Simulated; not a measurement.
# B₂H (doublet): correlated methods under varied settings at scale of all distances = 2.361

Aim: run B₂H (doublet) at one geometry under a spread of methods and options, and see what each costs and gives.

Program: an electronic-structure code, Gaussian basis. Level of theory: the settings change from run to run. These are calculated values, not measurements.

11 further runs of the same task are left out: 9 that didn't finish, 2 set aside as unsound or not needed.

### 1 What is computed

The geometry derives from a PBE0/def2-TZVP stationary point (not a proven minimum). All distances are scaled together.

3 atoms, charge 0, spin multiplicity 2.

Atoms are counted from 1 here; the program's logs count them from 0.

No contacts short enough for the rule that draws bonds.

### 2 MRCISD+Q(relaxed)(3,6)/def2-SVP

File in.yaml:

```yaml
crystal:
  periodic: [false, false, false]
  atoms:
    - {symbol: B, position_ang: [0.000000, 0.000000, 0.271726]}
    - {symbol: B, position_ang: [0.000000, 0.000000, -3.323397]}
    - {symbol: H, position_ang: [0.000000, 0.000000, 3.051671]}
basis:
  gaussian: {orbitals: def2-SVP, point_charges: [{charge: 0.50, position_ang: [2.582, -0.856, 0.322]}]}
magnetization: {spin_polarized: false, initial_magnetization: 1}
hamiltonian: {pseudopotentials: {relativity: scalar}}
correlation: {method: fic_mrcisd_q_relaxed, electrons: outside_noble_gas, active_space: {window: {electrons: 3, orbitals: 6}, states: [{multiplicity: 2, weights: [1, 1, 1, 1]}]}}
```

On the command line:

```bash
dft run in.yaml --threads 1 --pin off --events-out ev --progress --plain --max-ram 2393MiB
```

Log, shortened:

```text
Functional definition: HF
  name "HF"
  cite "Fock, Z. Phys. 61, 126 (1930) doi:10.1007/BF01340294"
  parent pbe
[...]
546 factors; integrals over basis functions are off by at most 1.8e-7 eV
[...]
mean field -1345.22261922 eV, -49.4360194318 hartree, gradient 5.5e-6 eV, S^2 0.750000; 13 other end points of the search recorded, 0 dependent functions left out
reference -1345.22261922 eV, -49.4360194318 hartree; 6, 5 occupied and 27, 28 virtual orbitals, 546 factors
state -1347.57652805 eV, -49.5225239858 hartree
state -1347.50086935 eV, -49.5197435797 hartree
state -1347.46793892 eV, -49.5185334086 hartree
state -1347.45654591 eV, -49.5181147234 hartree
contracted CI cycle   1: correlation -0.00000000 eV, -0.0000000000 hartree, residual 1.03e1 eV
contracted CI cycle   2: correlation -2.78495332 eV, -0.1023451469 hartree, residual 2.65e0 eV
contracted CI cycle   3: correlation -3.05269550 eV, -0.1121844906 hartree, residual 1.07e0 eV
contracted CI cycle   4: correlation -3.08261065 eV, -0.1132838521 hartree, residual 4.57e-1 eV
contracted CI cycle   5: correlation -3.08834542 eV, -0.1134946010 hartree, residual 2.11e-1 eV
contracted CI cycle   6: correlation -3.08963068 eV, -0.1135418334 hartree, residual 9.07e-2 eV
contracted CI cycle   7: correlation -3.08990102 eV, -0.1135517679 hartree, residual 4.93e-2 eV
contracted CI cycle   8: correlation -3.08998869 eV, -0.1135549898 hartree, residual 2.32e-2 eV
[...]
contracted CI cycle   6: correlation -3.06849541 eV, -0.1127651264 hartree, residual 1.01e-1 eV
contracted CI cycle   7: correlation -3.06883667 eV, -0.1127776675 hartree, residual 4.09e-2 eV
contracted CI cycle   8: correlation -3.06888794 eV, -0.1127795514 hartree, residual 1.82e-2 eV
contracted CI cycle   9: correlation -3.06890020 eV, -0.1127800022 hartree, residual 1.15e-2 eV
contracted CI cycle  10: correlation -3.06890788 eV, -0.1127802844 hartree, residual 1.26e-2 eV
contracted CI cycle  11: correlation -3.06891652 eV, -0.1127806021 hartree, residual 1.07e-2 eV
contracted CI cycle  12: correlation -3.06892111 eV, -0.1127807707 hartree, residual 5.61e-3 eV
contracted CI cycle  13: correlation -3.06892209 eV, -0.1127808065 hartree, residual 2.77e-3 eV
contracted CI cycle  14: correlation -3.06892236 eV, -0.1127808166 hartree, residual 1.44e-3 eV
contracted CI cycle  15: correlation -3.06892244 eV, -0.1127808193 hartree, residual 8.24e-4 eV
state -1347.41465635 eV, -49.5165753105 hartree; corrected -1350.85542602 eV, -49.6430212634 hartree
state -1347.57652805 eV, -49.5225239858 hartree; corrected -1351.04740717 eV, -49.6500764407 hartree
state -1347.50086935 eV, -49.5197435797 hartree; corrected -1350.95318217 eV, -49.6466137359 hartree
state -1347.46793892 eV, -49.5185334086 hartree; corrected -1350.91458465 eV, -49.6451953032 hartree
state -1347.45654591 eV, -49.5181147234 hartree; corrected -1350.90389241 eV, -49.6448023706 hartree
the orbitals are reached from a further start. From the first start the search ends at -1347.49329130 eV, -49.5194650915 hartree
Total energy: -1350.95476660 eV, -49.6466719626 hartree
Relativity: scalar
```

It took 10 s on 1 thread of Arm Neoverse V1, shared host.

From the report: 90 determinants; active occupations (of the averaged states) 1.01, 0.96, 0.47, 0.27, 0.25, 0.03.

### 3 MRCISD+Q(5,8)/6-31G

File in.yaml:

```yaml
crystal:
  periodic: [false, false, false]
  atoms:
    - {symbol: B, position_ang: [0.000000, 0.000000, 0.271726]}
    - {symbol: B, position_ang: [0.000000, 0.000000, -3.323397]}
    - {symbol: H, position_ang: [0.000000, 0.000000, 3.051671]}
basis:
  gaussian: {orbitals: 6-31G}
magnetization: {spin_polarized: false, initial_magnetization: 1}
correlation: {method: fic_mrcisd_q, electrons: outside_noble_gas, active_space: {window: {electrons: 5, orbitals: 8}}}
```

Launched as before.

Log, shortened:

```text
Functional definition: HF
  name "HF"
  cite "Fock, Z. Phys. 61, 126 (1930) doi:10.1007/BF01340294"
  parent pbe
[...]
284 factors; integrals over basis functions are off by at most 2.2e-4 eV
[...]
mean field -1346.16945764 eV, -49.4708151019 hartree, gradient 1.0e-6 eV, S^2 0.750000; 13 other end points of the search recorded, 0 dependent functions left out
reference -1346.16945764 eV, -49.4708151019 hartree; 6, 5 occupied and 14, 15 virtual orbitals, 284 factors
state -1349.54348963 eV, -49.5948084903 hartree
contracted CI cycle   1: correlation 0.00000000 eV, 0.0000000000 hartree, residual 5.27e0 eV
contracted CI cycle   2: correlation -1.09269295 eV, -0.0401557254 hartree, residual 1.63e0 eV
contracted CI cycle   3: correlation -1.17868722 eV, -0.0433159564 hartree, residual 5.29e-1 eV
contracted CI cycle   4: correlation -1.18578359 eV, -0.0435767432 hartree, residual 1.65e-1 eV
[...]
contracted CI cycle   8: correlation -1.22061972 eV, -0.0448569473 hartree, residual 1.42e-2 eV
contracted CI cycle   9: correlation -1.22062613 eV, -0.0448571828 hartree, residual 7.10e-3 eV
contracted CI cycle  10: correlation -1.22062749 eV, -0.0448572330 hartree, residual 3.16e-3 eV
contracted CI cycle  11: correlation -1.22062780 eV, -0.0448572442 hartree, residual 1.37e-3 eV
contracted CI cycle  12: correlation -1.22062787 eV, -0.0448572469 hartree, residual 6.36e-4 eV
state -1349.50452314 eV, -49.5933764983 hartree; corrected -1350.80461702 eV, -49.6411540672 hartree
state -1349.50452314 eV, -49.5933764983 hartree; corrected -1350.80461702 eV, -49.6411540672 hartree
the orbitals are reached from a further start. From the first start the search ends at -1349.54251116 eV, -49.5947725325 hartree
WARN: the results are in doubt because another end's mean lies 0.039 eV lower, and its corrected mean 0.000 eV higher
Total energy: -1350.80461702 eV, -49.6411540672 hartree
In doubt: another end's mean lies 0.039 eV lower, and its corrected mean 0.000 eV higher
```

Run time: 11 s. Hardware: 1 thread of Arm Neoverse V1, shared host.

From the report: 778 determinants; active occupations 1.89, 1.52, 1.00, 0.48, 0.05, 0.05, 0.01, 0.00. Mind the lines of doubt at the end of the log.

### 4 MP2 on UHF/6-31G

File in.yaml:

```yaml
crystal:
  periodic: [false, false, false]
  atoms:
    - {symbol: B, position_ang: [0.000000, 0.000000, 0.271726]}
    - {symbol: B, position_ang: [0.000000, 0.000000, -3.323397]}
    - {symbol: H, position_ang: [0.000000, 0.000000, 3.051671]}
basis:
  gaussian: {orbitals: 6-31G}
magnetization: {spin_polarized: true, initial_magnetization: 1}
correlation: {method: mp2, electrons: outside_noble_gas}
output: {forces: true}
```

Launched as before.

Log, shortened:

```text
Functional definition: HF
  name "HF"
  cite "Fock, Z. Phys. 61, 126 (1930) doi:10.1007/BF01340294"
  parent pbe
[...]
284 factors; integrals over basis functions are off by at most 2.2e-4 eV
[...]
mean field -1348.10652781 eV, -49.5420011175 hartree, gradient 3.8e-6 eV, S^2 1.674970; 38 other end points of the search recorded, 0 dependent functions left out
2 core orbitals not correlated: weight in the atoms' cores, before any rotation towards them, 1.000 or more for the frozen orbitals, at most 0.000 for the correlated occupied ones
reference -1348.10652781 eV, -49.5420011175 hartree; 4, 3 occupied and 14, 15 virtual orbitals, 284 factors
second order -1.29845740 eV of doubles, -0.00000000 eV of singles
[...]
Total energy: -1349.40498521 eV, -49.5897185468 hartree
Atom 0 at     0.000000     0.000000     0.271726 Å, force    -0.000000    -0.000000     0.189591 eV/Å
Atom 1 at     0.000000     0.000000    -3.323397 Å, force    -0.000000     0.000000     0.083974 eV/Å
Atom 2 at     0.000000     0.000000     3.051671 Å, force     0.000000     0.000000    -0.273566 eV/Å
Dipole moment:     0.000000    -0.000000     0.013088 e Å
```

Run time: 0.87 s. Hardware: 1 thread of Arm Neoverse V1, shared host.

From the report: ⟨S²⟩ of the determinant 1.675 (pure doublet: 0.75). The determinant is far from a pure spin state, so its energy mixes those of several spin states (harmless only where they are near-degenerate, as at dissociation).

### 5 CCSD on UHF/6-31G

Edit in.yaml of step 4 so:

```diff
@@ -7,5 +7,5 @@
 basis:
-  gaussian: {orbitals: 6-31G}
+  gaussian: {orbitals: 6-31G, point_charges: [{charge: -0.50, position_ang: [4.993, -0.478, 0.079]}]}
 magnetization: {spin_polarized: true, initial_magnetization: 1}
-correlation: {method: mp2, electrons: outside_noble_gas}
-output: {forces: true}
+correlation: {method: ccsd, electrons: valence}
+accuracy: high
```

Launched as before.

Log, shortened:

```text
Functional definition: HF
  name "HF"
  cite "Fock, Z. Phys. 61, 126 (1930) doi:10.1007/BF01340294"
  parent pbe
[...]
455 factors; integrals over basis functions are off by at most 2.9e-9 eV
[...]
mean field -1348.15263658 eV, -49.5436955835 hartree, gradient 4.2e-8 eV, S^2 1.673827; 49 other end points of the search recorded, 0 dependent functions left out
determinant -1348.15263658 eV, -49.5436955835 hartree, with singles and doubles -1350.54505554 eV, -49.6316153589 hartree
determinant -1348.13924197 eV, -49.5432033408 hartree, with singles and doubles -1350.52214157 eV, -49.6307732858 hartree
determinant -1348.13297093 eV, -49.5429728843 hartree, with singles and doubles -1350.52596380 eV, -49.6309137503 hartree
determinant -1348.04455424 eV, -49.5397236309 hartree, with singles and doubles -1350.33927416 eV, -49.6240530327 hartree
[...]
determinant -1346.02808990 eV, -49.4656199333 hartree, with no singles and doubles
determinant -1345.79738486 eV, -49.4571416794 hartree, with singles and doubles -1350.04674885 eV, -49.6133029256 hartree
determinant -1345.75565530 eV, -49.4556081465 hartree, with no singles and doubles
determinant -1345.69232483 eV, -49.4532807946 hartree, with singles and doubles -1350.55513146 eV, -49.6319856422 hartree
determinant -1346.26512005 eV, -49.4743306306 hartree, with singles and doubles -1350.69965900 eV, -49.6372969312 hartree
2 core orbitals not correlated: weight in the atoms' cores, before any rotation towards them, 1.000 or more for the frozen orbitals, at most 0.000 for the correlated occupied ones
reference -1348.15263658 eV, -49.5436955835 hartree; 4, 3 occupied and 14, 15 virtual orbitals, 455 factors
second order -1.29899093 eV of doubles, -0.00000000 eV of singles
cycle   1  -2.54078100 eV  change   -1.3e-6 eV  update   7.7e-6
[...]
cycle  54  -2.54081624 eV  change  -1.6e-10 eV  update  1.1e-10
Total energy: -1350.69345282 eV, -49.6370688581 hartree
```

It took 20 s on 1 thread of Arm Neoverse V1, shared host.

From the report: ⟨S²⟩ of the determinant 1.674 (pure doublet: 0.75); correlation -2.5408 eV; T1 0.076; largest double amplitude 0.32. The determinant is far from a pure spin state, so its energy mixes those of several spin states (harmless only where they are near-degenerate, as at dissociation).

(Part 1 of 2 ends here.)
